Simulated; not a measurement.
Ge:
```
CELL_PARAMETERS angstrom
      0.00000     2.83774     2.83774
      2.83774     0.00000     2.83774
      2.83774     2.83774     0.00000
ATOMIC_POSITIONS crystal
  Ge 0.00000 0.00000 0.00000
  Ge 0.25000 0.25000 0.25000
```

Relaxed with PBEsol. Special points in fractions of this cell's reciprocal vectors: Γ (0.000, 0.000, 0.000); X (0.500, 0.000, 0.500); U (0.625, 0.250, 0.625); K (0.375, 0.375, 0.750); L (0.500, 0.500, 0.500); W (0.500, 0.250, 0.750).

**Question.** List the band energies nearest the Fermi level at these points for DFT-PBEsol with PAW potentials.

**Answer.** In eV from the Fermi level; about four levels below and three above (degenerate sets whole), none deeper than 8.9 eV; points with the same levels are listed once.

| k | below | above |
|---|---|---|
| Γ | -0.11 -0.01 -0.01 -0.01 | 2.51 2.51 2.51 |
| X | -8.88 -8.88 -3.07 -3.07 | 0.66 0.66 9.39 9.39 |
| U | -8.29 -4.33 -2.63 | 1.07 3.99 7.08 |
| L | -7.60 -1.41 -1.41 | 0.08 3.68 3.68 |
| W | -8.78 -8.78 -3.91 -3.91 | 4.23 4.23 4.61 4.61 |

Space group Fd-3m (diamond). The PBEsol relaxation kept the symmetry of its start; of distortions, only those at the zone centre were tested. The measured gap is 0.79 eV (static lattice; measured zero-point renormalisation of 52 meV added back; as given in Anna Miglio, Véronique Brousseau-Couture, Emile Godbout et al., npj Computational Materials (2020), arXiv:2011.12765), which this level misses. The Fermi level of a semimetal is unsure by some 0.05 eV on such meshes. Scalar-relativistic: spin–orbit coupling is off unless named, which matters more the heavier the elements.

Potentials: the earlier of the program's two PAW sets. The files were generated under PBE; for other functionals the program regenerates the frozen cores, and for LDA and PBEsol the local potential too.
